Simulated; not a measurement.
bcc Mo, treated with LDA (plane waves, PAW).

Run with plane-wave cutoff 520 eV, 24×24×24 k mesh, Fermi–Dirac smearing 0.05 eV, no spin polarisation, scalar-relativistic PAW data made under PBE.

Pressure at four volumes; x = ln(V/15.061 Å³). One pressure is withheld.

```tsv
V (Å³/atom)	x	P (GPa)
14.157	-0.0619	?
14.458	-0.0409	13.04
15.061	0.0000	0.00
15.964	0.0582	-15.07
```

Problem. Pass a parabola P(x) through the three rows shown, estimate the bulk modulus and its pressure derivative near zero pressure, and predict the withheld pressure.

Solution. Slopes between the rows: (0.00 − (13.04))/(0.0000 − (-0.0409)) = -318.83 and (-15.07 − (0.00))/(0.0582 − (0.0000)) = -258.93 GPa. Their difference over the span 0.0991 is c = 59.90/0.0991 = 604.4 GPa, so P(x) = 13.04 + (-318.83)(x − (-0.0409)) + 604.4 (x − (-0.0409))(x − (0.0000)). At the middle row B = −dP/dx = −[-318.83 + 604.4 × 0.0409] = 294.1 GPa, and B′ = dB/dP = 2c/B = 4.1. At x = -0.0619 the parabola gives 20.52 GPa; the run gives 20.66 GPa. The Birch–Murnaghan fit to the energies at all volumes has B0 = 293 GPa and B′ = 4.2.

Measured, for comparison: bulk modulus 265 GPa (zero-point energy and finite temperature contributions removed, sources range from 265 to 278; as tabulated in doi:10.1021/acs.jctc.3c00612). Computed less measured: bulk modulus +11 % (+5 % to +11 % over the range).
